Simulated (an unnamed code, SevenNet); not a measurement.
# Ladder of methods for the elastic constant C33 of tetradymite Bi2Te3

Reference value: 47.7 GPa (measured, temperature not stated, no zero-point or thermal correction; as tabulated in Oses et al. (2018), arXiv:1811.08464).

What do SevenNet-l3i5, LDA, PBE, PBE-D3(BJ), r²SCAN+rVV10 give, and how far is each from the reference?


| level (code) | value (GPa) | cell (Å³/atom) | difference (%) |
|---|---|---|---|
| SevenNet-l3i5 | 19.4 | 36.40 | -59 |
| LDA (unnamed code) | 54.9 | 32.68 | +15.1 |
| PBE (unnamed code) | 11.2 | 36.63 | -77 |
| PBE-D3(BJ) (unnamed code) | 48.3 | 33.66 | +1.3 |
| r²SCAN+rVV10 (unnamed code) | 32.5 | 35.00 | -32 |

The reference's temperature isn't stated, so close values are not ranked against it. Off by more than 25 %, or 35 % on the side where a correction would as a rule narrow the miss (bounds picked here): PBE (-77 %), SevenNet-l3i5 (-59 %), r²SCAN+rVV10 (-32 %).

The reference isn't brought to a static lattice, while the calculations are for one, so the differences are not the levels' errors alone. A static lattice is as a rule stiffer than a warm one, by over a tenth in soft solids.  Density-functional levels without +SOC have no spin–orbit coupling. LDA: LDA has no dispersion term either, though it tends to give short spacings of layers, chains or molecules. PBE: the cell comes from a level without a dispersion term, which matters for the spacing of layers, chains or molecules. PBE-D3(BJ): the dispersion coefficients are held fixed in the derivatives. Each level is taken at its own relaxed cell. Cutoffs differ between the levels. The unnamed code's density-functional and Hartree–Fock values are scalar-relativistic unless marked +SOC, with PAW data made under PBE.

Machine-learned potentials (SevenNet-l3i5) are trained on DFT data: a solid inside that data is no test of them.

Differences are worked out from the printed values.

The unnamed code is a quantum-chemistry and plane-wave program.
